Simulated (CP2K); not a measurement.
# UB3LYP/cc-pVTZ run of NCO (nco radical)

Aim: a single-point energy of NCO (nco radical). 

Program for the calculation: CP2K 2026.2.

5 further runs of the same task are left out: 5 that didn't finish.

**The experiment to reproduce.**

From NIST CCCBDB, for the gas: dipole moment 0.64 D.

The results are compared with them further down.

## (1) The molecule

NCO has 3 atoms, charge 0, and is taken as a doublet. SMILES: `[N]=C=O`. Geometry: relaxed at PBE0-D4/def2-TZVP.

Bond lengths: N1–C2 1.222 Å, C2–O3 1.171 Å. Angles: N1–C2–O3 180.0°.

## (2) A single-point energy at UB3LYP/cc-pVTZ

Contents of molecule.xyz:

```xyz
3

N      0.968200     0.423100     0.579200
C     -0.013800    -0.006000    -0.008300
O     -0.954400    -0.417100    -0.571000
```

Contents of run.inp:

```
&global
    project_name run
    run_type ENERGY
    print_level MEDIUM
&end global

&force_eval
    method Quickstep
    &dft
        basis_set_file_name ./cc_pvtz.basis
        potential_file_name POTENTIAL
        charge 0
        multiplicity 2
        spin_polarized T
        # Quickstep
        &qs
            method GAPW
            eps_default 1.0E-10
        &end qs
        &mgrid
            cutoff 280
            rel_cutoff 50
            ngrids 4
        &end mgrid
        # no periodic images
        &poisson
            periodic NONE
            poisson_solver MULTIPOLE
        &end poisson
        &scf
            scf_guess ATOMIC
            eps_scf 1.0E-06
            max_scf 150
            added_mos 5
            &diagonalization
                algorithm STANDARD
            &end diagonalization
            &mixing
                method DIRECT_P_MIXING
                alpha 0.4
            &end mixing
        &end scf
        # functional
        &xc
            &xc_functional
                &hyb_gga_xc_b3lyp
                &end hyb_gga_xc_b3lyp
            &end xc_functional
            &hf
                fraction 0.2
                &screening
                    eps_schwarz 1.0E-10
                    screen_on_initial_p F
                &end screening
                &interaction_potential
                    potential_type COULOMB
                &end interaction_potential
                &memory
                    max_memory 1050
                &end memory
            &end hf
        &end xc
        # extra output
        &print
            &moments
                periodic F
                reference COM
                max_moment 1
            &end moments
            &mo ON
                energies T
                occupation_numbers T
                ndigits 6
                &each
                    qs_scf 0
                &end each
                add_last NUMERIC
            &end mo
            &lowdin ON
            &end lowdin
            &hirshfeld OFF
            &end hirshfeld
        &end print
    &end dft
    # structure
    &subsys
        &cell
            abc [angstrom] 8.9 7.8 8.2
            periodic NONE
        &end cell
        &topology
            coord_file_name molecule.xyz
            coord_file_format XYZ
            &center_coordinates
            &end center_coordinates
        &end topology
        &kind N
            basis_set cc-pVTZ
            potential ALL
            lebedev_grid 194
            radial_grid 100
        &end kind
        &kind C
            basis_set cc-pVTZ
            potential ALL
            lebedev_grid 194
            radial_grid 100
        &end kind
        &kind O
            basis_set cc-pVTZ
            potential ALL
            lebedev_grid 194
            radial_grid 100
        &end kind
    &end subsys
&end force_eval
```

Started as:

```bash
OMP_NUM_THREADS=1 cp2k.psmp -i run.inp -o run.out
```

The log of the run:

```text
CP2K| version string:                                       CP2K version 2026.2
[...]
 GLOBAL| Method name                                                        CP2K
[...]
 GLOBAL| Run type                                                         ENERGY
[...]
 DFT| Spin unrestricted (spin-polarized) Kohn-Sham calculation               UKS
 DFT| Multiplicity                                                             2
[...]
 DFT| Charge                                                                   0
[...]
 FUNCTIONAL| HYB_GGA_XC_B3LYP:
[...]
 QS| Method:                                                                GAPW
[...]
 QS| Density cutoff [a.u.]:                                                140.0
[...]
 QS| Relative density cutoff [a.u.]:                                        25.0
[...]
                             - Atoms:                                          3
[...]
                             - Spherical basis functions:                     90
[...]
 Number of electrons:                                                         11
[...]
     1 P_Mix/Diag. 0.40E+00   10.5     0.39708648      -168.5650268420 -1.69E+02
[...]
    28 DIIS/Diag.  0.12E-04    1.6     0.00000079      -168.0671678525 -2.75E-09
  *** SCF run converged in    28 steps ***
[...]
  Overlap energy of the core charge distribution:               0.00001132195783
  Self energy of the core charge distribution:               -149.82244359010437
  Core Hamiltonian energy:                                    -21.24881234663581
  Hartree energy:                                              31.35896905218001
  Exchange-correlation energy:                                 -6.31698008281893
  Hartree-Fock Exchange energy:                                -3.98091546915233
[...]
  Ideal and single determinant S**2 :                    0.750000       0.761958
[...]
                     Mulliken Population Analysis
 #  Atom  Element  Kind  Atomic population (alpha,beta) Net charge  Spin moment
       1     N        1         3.917127     3.206039    -0.123166     0.711088
       2     C        2         2.851930     2.912274     0.235796    -0.060345
       3     O        3         4.230943     3.881686    -0.112629     0.349257
 # Total charge and spin       11.000000    10.000000    -0.000000     1.000000
[...]
  Dipole moment [Debye]
    X= -0.6035605E+00 Y= -0.2659595E+00 Z= -0.3625929E+00  Total=      0.7526575
 ENERGY| Total FORCE_EVAL ( QS ) energy [hartree]           -168.067167852466810
[...]
```

Wall time 54 s (1 thread of Intel Xeon 6975P-C (Granite Rapids), shared host); peak memory 0.57 GiB.

## (3) Summary of results

At UB3LYP/cc-pVTZ:

```
                          quantity          value
                      total energy  -168.06717 Eh
                     dipole moment         0.75 D
HOMO energy (highest over α and β)       -8.78 eV
 LUMO energy (lowest over α and β)       -6.15 eV
                              ⟨S²⟩          0.762
```

Experiment gives 0.64 D for the dipole moment (NIST CCCBDB), so the computed value is 0.11 D (18 %) too high.
